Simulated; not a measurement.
**CH2Li (doublet): correlated methods under varied settings at distance C1–H3 = 0.885 Å**

What do other methods and options give for CH2Li (doublet) at this geometry, and how long do they take?

The runs use an electronic-structure code, Gaussian basis; the settings change from run to run.

40 further runs of the same task are left out: 22 for a known fault of the program, 17 that didn't finish, 1 set aside as unsound or not needed.

## 1. The geometry

The geometry derives from a PBE0/def2-TZVP stationary point (not a proven minimum). One bond is set to the value named and the two fragments are kept rigid.

4 atoms, charge 0, spin multiplicity 2.

Atoms are counted from 1 here; the program's logs count them from 0.

Bond lengths: C1–Li2 1.909 Å, C1–H3 0.885 Å, C1–H4 1.100 Å. Angles: Li2–C1–H3 127.2°, Li2–C1–H4 127.2°, H3–C1–H4 105.6°.

## 2. HF/6-31G

The input, in.yaml:

```yaml
crystal:
  periodic: [false, false, false]
  atoms:
    - {symbol: C, position_ang: [0.000000, 0.008232, 0.574259]}
    - {symbol: Li, position_ang: [0.000000, 0.008232, -1.334756]}
    - {symbol: H, position_ang: [0.000000, 0.713155, 1.109336]}
    - {symbol: H, position_ang: [0.000000, -0.867928, 1.239314]}
basis:
  gaussian: {orbitals: 6-31G, point_charges: [{charge: 1.00, position_ang: [2.835, -0.723, -0.461]}]}
magnetization: {spin_polarized: true, initial_magnetization: 1}
hamiltonian: {xc: hf}
output: {orbitals: {seedname: orbitals}}
```

Command:

```console
$ dft run in.yaml --threads 1 --pin off --events-out ev --progress --plain --max-ram 2393MiB
```

The log of the run:

```text
Functional definition: HF
  name "HF"
  cite "Fock, Z. Phys. 61, 126 (1930) doi:10.1007/BF01340294"
  parent pbe
  exchange = exact_x
  correlation = 0
317 factors; integrals over basis functions are off by at most 2.7e-4 eV
mean field evaluation 1: about -1260.1018 eV, gradient 1.5e1 eV
mean field evaluation 2: about -1260.1158 eV, gradient 1.5e1 eV
mean field evaluation 4: about -1261.6893 eV, gradient 1.2e0 eV
mean field evaluation 8: about -1261.7373 eV, gradient 5.8e-2 eV
mean field evaluation 16: about -1261.3530 eV, gradient 3.0e0 eV
mean field evaluation 32: about -1260.4544 eV, gradient 6.2e0 eV
mean field -1261.73756632 eV, -46.3680003257 hartree, gradient 3.7e-5 eV, S^2 0.757972; 0 other end points of the search recorded, 0 dependent functions left out
reference -1261.73756632 eV, -46.3680003257 hartree; 6, 5 occupied and 16, 17 virtual orbitals, 317 factors
Total energy: -1261.73756632 eV, -46.3680003257 hartree
```

It took 0.15 s on 1 thread of Arm Neoverse V1, shared host.

From the report: ⟨S²⟩ of the determinant 0.758 (pure doublet: 0.75).

## 3. BCCD(T) on UHF/6-31G

Edit in.yaml of step 2 so:

```diff
@@ -8,5 +8,6 @@
 basis:
-  gaussian: {orbitals: 6-31G, point_charges: [{charge: 1.00, position_ang: [2.835, -0.723, -0.461]}]}
+  gaussian: {orbitals: 6-31G, fitting: {mean_field: def2-universal-jkfit}}
 magnetization: {spin_polarized: true, initial_magnetization: 1}
-hamiltonian: {xc: hf}
-output: {orbitals: {seedname: orbitals}}
+correlation: {method: bccd_t, electrons: all}
+scf: {omitted_lower_state_checks: [cluster_reference]}
+output: {forces: true}
```

The command is unchanged.

The log of the run, shortened:

```text
Functional definition: HF
  name "HF"
  cite "Fock, Z. Phys. 61, 126 (1930) doi:10.1007/BF01340294"
  parent pbe
[...]
162 factors; integrals over basis functions are off by at most 4.6e-2 eV
[...]
mean field -1260.97335822 eV, -46.3399161963 hartree, gradient 1.5e-6 eV, S^2 0.759164; 3 other end points of the search recorded, 0 dependent functions left out
reference -1260.97335822 eV, -46.3399161963 hartree; 6, 5 occupied and 16, 17 virtual orbitals, 162 factors
second order -2.10252081 eV of doubles, -0.00000000 eV of singles
cycle   1  -2.38153152 eV  change   -2.8e-1 eV  update   4.9e-2
[...]
cycle  15  -2.51376825 eV  change    3.4e-7 eV  update   6.5e-7
perturbative correction -0.04925005 eV, -0.0018099058 hartree
[...]
Total energy: -1263.53637652 eV, -46.4341053813 hartree
Atom 0 at     0.000000     0.008232     0.574259 Å, force    -0.000000   -10.978723    -7.635988 eV/Å
Atom 1 at     0.000000     0.008232    -1.334756 Å, force    -0.000000    -0.069190    -0.535392 eV/Å
Atom 2 at     0.000000     0.713155     1.109336 Å, force     0.000000    11.710306     8.296154 eV/Å
Atom 3 at     0.000000    -0.867928     1.239314 Å, force     0.000000    -0.662393    -0.124775 eV/Å
Dipole moment:    -0.000000     0.040482    -0.941186 e Å
Checks for a lower state left out: cluster_reference
```

Run time: 0.75 s. Hardware: 1 thread of Arm Neoverse V1, shared host.

From the report: ⟨S²⟩ of the determinant 0.759 (pure doublet: 0.75); correlation -2.5630 eV; largest double amplitude 0.03.

## 4. HF/6-31++G**

The input, in.yaml:

```yaml
crystal:
  periodic: [false, false, false]
  atoms:
    - {symbol: C, position_ang: [0.000000, 0.008232, 0.574259]}
    - {symbol: Li, position_ang: [0.000000, 0.008232, -1.334756]}
    - {symbol: H, position_ang: [0.000000, 0.713155, 1.109336]}
    - {symbol: H, position_ang: [0.000000, -0.867928, 1.239314]}
basis:
  gaussian: {orbitals: "6-31++G**"}
magnetization: {spin_polarized: false, initial_magnetization: 1}
hamiltonian: {xc: hf}
accuracy: high
output: {orbitals: {seedname: orbitals}}
```

The command is unchanged.

The log of the run:

```text
Functional definition: HF
  name "HF"
  cite "Fock, Z. Phys. 61, 126 (1930) doi:10.1007/BF01340294"
  parent pbe
  exchange = exact_x
  correlation = 0
983 factors; integrals over basis functions are off by at most 3.3e-9 eV
mean field evaluation 1: about -1259.2859 eV, gradient 2.7e1 eV
mean field evaluation 2: about -1259.3040 eV, gradient 2.7e1 eV
mean field evaluation 4: about -1261.2339 eV, gradient 7.0e0 eV
mean field evaluation 8: about -1261.4389 eV, gradient 5.0e-1 eV
mean field evaluation 16: about -1261.4406 eV, gradient 2.6e-7 eV
mean field -1261.44055711 eV, -46.3570854387 hartree, gradient 1.5e-8 eV, S^2 0.750000; 0 other end points of the search recorded, 0 dependent functions left out
reference -1261.44055711 eV, -46.3570854387 hartree; 6, 5 occupied and 44, 45 virtual orbitals, 983 factors
Total energy: -1261.44055711 eV, -46.3570854387 hartree
```

It took 0.45 s on 1 thread of Arm Neoverse V1, shared host.

## 5. NEVPT2(1,9)/def2-mTZVP

Edit in.yaml of step 4 so:

```diff
@@ -8,6 +8,4 @@
 basis:
-  gaussian: {orbitals: "6-31++G**"}
+  gaussian: {orbitals: def2-mTZVP}
 magnetization: {spin_polarized: false, initial_magnetization: 1}
-hamiltonian: {xc: hf}
-accuracy: high
-output: {orbitals: {seedname: orbitals}}
+correlation: {method: sc_nevpt2, electrons: valence, active_space: {window: {electrons: 1, orbitals: 9}}}
```

Launched as before.

The log of the run:

```text
Functional definition: HF
  name "HF"
  cite "Fock, Z. Phys. 61, 126 (1930) doi:10.1007/BF01340294"
  parent pbe
  exchange = exact_x
  correlation = 0
348 factors; integrals over basis functions are off by at most 1.1e-3 eV
mean field evaluation 1: about -1259.7816 eV, gradient 2.6e1 eV
mean field evaluation 2: about -1259.7862 eV, gradient 2.6e1 eV
mean field evaluation 4: about -1261.4347 eV, gradient 7.7e0 eV
mean field evaluation 8: about -1261.6662 eV, gradient 3.8e-2 eV
mean field evaluation 16: about -1259.4827 eV, gradient 4.6e-2 eV
mean field -1261.66621095 eV, -46.3653780644 hartree, gradient 2.8e-6 eV, S^2 0.750000; 2 other end points of the search recorded, 0 dependent functions left out
reference -1261.66621095 eV, -46.3653780644 hartree; 6, 5 occupied and 27, 28 virtual orbitals, 348 factors
state -1261.66621095 eV, -46.3653780644 hartree
state -1261.66621095 eV, -46.3653780644 hartree; corrected -1265.42260126 eV, -46.5034228620 hartree
WARN: 8 active orbitals are nearly empty or full. The corrections depend on them more than the energy does, and are more stable in an active space without them
Total energy: -1265.42260126 eV, -46.5034228620 hartree
```

Wall time 0.45 s (1 thread of Arm Neoverse V1, shared host).

From the report: 2 determinants; active occupations 1.00, 0.00, 0.00, 0.00, 0.00, 0.00, 0.00, 0.00, 0.00. The report marks this result as in doubt.

## 6. BCCD on UHF/6-31G

The input, in.yaml:

```yaml
crystal:
  periodic: [false, false, false]
  atoms:
    - {symbol: C, position_ang: [0.000000, 0.008232, 0.574259]}
    - {symbol: Li, position_ang: [0.000000, 0.008232, -1.334756]}
    - {symbol: H, position_ang: [0.000000, 0.713155, 1.109336]}
    - {symbol: H, position_ang: [0.000000, -0.867928, 1.239314]}
basis:
  gaussian: {orbitals: 6-31G}
magnetization: {spin_polarized: true, initial_magnetization: 1}
correlation: {method: bccd, electrons: valence}
scf: {lower_state_search: off}
```

Launched as before.

The log of the run, shortened:

```text
Functional definition: HF
  name "HF"
  cite "Fock, Z. Phys. 61, 126 (1930) doi:10.1007/BF01340294"
  parent pbe
[...]
317 factors; integrals over basis functions are off by at most 2.7e-4 eV
[...]
mean field -1260.97335733 eV, -46.3399161633 hartree, gradient 3.3e-6 eV, S^2 0.759163; 0 other end points of the search recorded, 0 dependent functions left out
1 core orbitals not correlated: weight in the atoms' cores, before any rotation towards them, 1.000 or more for the frozen orbitals, at most 0.000 for the correlated occupied ones
reference -1260.97335733 eV, -46.3399161633 hartree; 5, 4 occupied and 16, 17 virtual orbitals, 317 factors
second order -2.06933632 eV of doubles, -0.00000000 eV of singles
cycle   1  -2.34943064 eV  change   -2.8e-1 eV  update   4.9e-2
[...]
cycle  13  -2.48197540 eV  change    2.5e-6 eV  update   5.0e-6
Total energy: -1263.45533273 eV, -46.4311270771 hartree
Checks for a lower state left out: stability, starts, cluster_reference, orbital_swaps, neighbouring_geometries, increment
```

Run time: 0.36 s. Hardware: 1 thread of Arm Neoverse V1, shared host.

From the report: ⟨S²⟩ of the determinant 0.759 (pure doublet: 0.75); correlation -2.4820 eV; largest double amplitude 0.03.

## 7. CASSCF(3,9)/def2-SVP

Edit in.yaml of step 6 so:

```diff
@@ -8,5 +8,6 @@
 basis:
-  gaussian: {orbitals: 6-31G}
-magnetization: {spin_polarized: true, initial_magnetization: 1}
-correlation: {method: bccd, electrons: valence}
+  gaussian: {orbitals: def2-SVP}
+magnetization: {spin_polarized: false, initial_magnetization: 1}
+correlation: {active_space: {window: {electrons: 3, orbitals: 9}}}
+accuracy: high
 scf: {lower_state_search: off}
```

Same command.

The log of the run:

```text
Functional definition: HF
  name "HF"
  cite "Fock, Z. Phys. 61, 126 (1930) doi:10.1007/BF01340294"
  parent pbe
  exchange = exact_x
  correlation = 0
these checks for a lower state are left out or cut short: stability, starts, cluster_reference, orbital_swaps, neighbouring_geometries, increment
755 factors; integrals over basis functions are off by at most 5.6e-9 eV
mean field evaluation 1: about -1258.6756 eV, gradient 2.3e1 eV
mean field evaluation 2: about -1258.6759 eV, gradient 2.3e1 eV
mean field evaluation 4: about -1260.1103 eV, gradient 7.6e0 eV
mean field evaluation 8: about -1260.3344 eV, gradient 4.6e-2 eV
mean field -1260.33447784 eV, -46.3164377752 hartree, gradient 9.5e-9 eV, S^2 0.750000; 0 other end points of the search recorded, 0 dependent functions left out
reference -1260.33447784 eV, -46.3164377752 hartree; 6, 5 occupied and 27, 28 virtual orbitals, 755 factors
state -1261.36311615 eV, -46.3542395357 hartree
Total energy: -1261.36311615 eV, -46.3542395357 hartree
Checks for a lower state left out: stability, starts, cluster_reference, orbital_swaps, neighbouring_geometries, increment
```

It took 0.81 s on 1 thread of Arm Neoverse V1, shared host.

From the report: 324 determinants; active occupations 1.96, 0.99, 0.02, 0.01, 0.00, 0.00, 0.00, 0.00, 0.00.

## 8. CCSDT on ROHF/def2-mTZVP

Edit in.yaml of step 7 so:

```diff
@@ -8,6 +8,4 @@
 basis:
-  gaussian: {orbitals: def2-SVP}
+  gaussian: {orbitals: def2-mTZVP}
 magnetization: {spin_polarized: false, initial_magnetization: 1}
-correlation: {active_space: {window: {electrons: 3, orbitals: 9}}}
-accuracy: high
-scf: {lower_state_search: off}
+correlation: {method: ccsdt, electrons: outside_noble_gas}
```

Launched as before.

The log of the run, shortened:

```text
Functional definition: HF
  name "HF"
  cite "Fock, Z. Phys. 61, 126 (1930) doi:10.1007/BF01340294"
  parent pbe
[...]
572 factors; integrals over basis functions are off by at most 2.0e-7 eV
[...]
mean field -1261.66621480 eV, -46.3653782057 hartree, gradient 2.5e-6 eV, S^2 0.750000; 3 other end points of the search recorded, 0 dependent functions left out
[...]
determinant -1261.66621480 eV, -46.3653782057 hartree, with singles and doubles -1265.51989439 eV, -46.5069983186 hartree
determinant -1259.48269821 eV, -46.2851354510 hartree, with singles and doubles -1262.89979268 eV, -46.4107113569 hartree
determinant -1258.90531362 eV, -46.2639169590 hartree, with singles and doubles -1262.85258756 eV, -46.4089766006 hartree
2 core orbitals not correlated: weight in the atoms' cores, before any rotation towards them, 1.000 or more for the frozen orbitals, at most 0.000 for the correlated occupied ones
reference -1261.66621480 eV, -46.3653782057 hartree; 4, 3 occupied and 27, 28 virtual orbitals, 572 factors
second order -3.33756718 eV of doubles, -0.05232520 eV of singles
cycle   1  -3.71686660 eV  change   -3.3e-1 eV  update   5.0e-2
[...]
cycle  18  -3.96561842 eV  change    2.2e-7 eV  update   5.2e-7
Total energy: -1265.63183321 eV, -46.5111119944 hartree
```

Run time: 2.8 s. Hardware: 1 thread of Arm Neoverse V1, shared host.

From the report: correlation -3.9656 eV; T1 0.019; largest double amplitude 0.05.

## 9. CCSD on ROHF/6-31++G**

Edit in.yaml of step 8 so:

```diff
@@ -8,4 +8,6 @@
 basis:
-  gaussian: {orbitals: def2-mTZVP}
+  gaussian: {orbitals: "6-31++G**"}
 magnetization: {spin_polarized: false, initial_magnetization: 1}
-correlation: {method: ccsdt, electrons: outside_noble_gas}
+correlation: {method: ccsd, electrons: valence}
+scf: {lower_state_search: off}
+output: {forces: true}
```

Same command.

The log of the run, shortened:

```text
Functional definition: HF
  name "HF"
  cite "Fock, Z. Phys. 61, 126 (1930) doi:10.1007/BF01340294"
  parent pbe
[...]
466 factors; integrals over basis functions are off by at most 5.9e-4 eV
[...]
mean field -1261.44054377 eV, -46.3570849486 hartree, gradient 1.5e-6 eV, S^2 0.750000; 0 other end points of the search recorded, 0 dependent functions left out
1 core orbitals not correlated: weight in the atoms' cores, before any rotation towards them, 1.000 or more for the frozen orbitals, at most 0.000 for the correlated occupied ones
reference -1261.44054377 eV, -46.3570849486 hartree; 5, 4 occupied and 44, 45 virtual orbitals, 466 factors
second order -3.67736793 eV of doubles, -0.05009298 eV of singles
cycle   1  -4.08577266 eV  change   -3.6e-1 eV  update   4.3e-2
[...]
cycle  15  -4.21746113 eV  change    2.3e-7 eV  update   5.5e-7
[...]
Total energy: -1265.65800490 eV, -46.5120737862 hartree
Atom 0 at     0.000000     0.008232     0.574259 Å, force    -0.000000   -10.851548    -7.507546 eV/Å
Atom 1 at     0.000000     0.008232    -1.334756 Å, force    -0.000000    -0.060190    -0.359976 eV/Å
Atom 2 at     0.000000     0.713155     1.109336 Å, force    -0.000000    11.066194     8.112576 eV/Å
Atom 3 at     0.000000    -0.867928     1.239314 Å, force    -0.000000    -0.154456    -0.245054 eV/Å
Dipole moment:    -0.000000     0.039654    -1.098222 e Å
Checks for a lower state left out: starts, cluster_reference, orbital_swaps, neighbouring_geometries, increment
```

Run time: 3.1 s. Hardware: 1 thread of Arm Neoverse V1, shared host.

From the report: correlation -4.2175 eV; T1 0.016; largest double amplitude 0.03.

## 10. The runs in one table

 † marks a result that the program doubts.

```csv
level,correlated,functions,energy (eV),time
HF/6-31G (beside a point charge),,22,-1261.7376,0.15 s
BCCD(T) on UHF/6-31G,all,22,-1263.5364,0.75 s
HF/6-31++G**,,50,-1261.4406,0.45 s
"NEVPT2(1,9)/def2-mTZVP †",valence,33,-1265.4226,0.45 s
BCCD on UHF/6-31G,valence,22,-1263.4553,0.36 s
"CASSCF(3,9)/def2-SVP",,33,-1261.3631,0.81 s
CCSDT on ROHF/def2-mTZVP,outside noble gas,33,-1265.6318,2.8 s
CCSD on ROHF/6-31++G**,valence,50,-1265.6580,3.1 s
```

## 11. Summary of results

| quantity | value |
| --- | --- |
| runs | 8 |
| quickest | HF/6-31G (beside a point charge), 0.15 s |
| slowest | CCSD on ROHF/6-31++G**, 3.1 s |

Total energies in different bases, with other cores or another treatment of relativity can't be set against each other. CCSD on ROHF/6-31++G** took 20 times as long as HF/6-31G (beside a point charge); the jobs differ in more than the method.
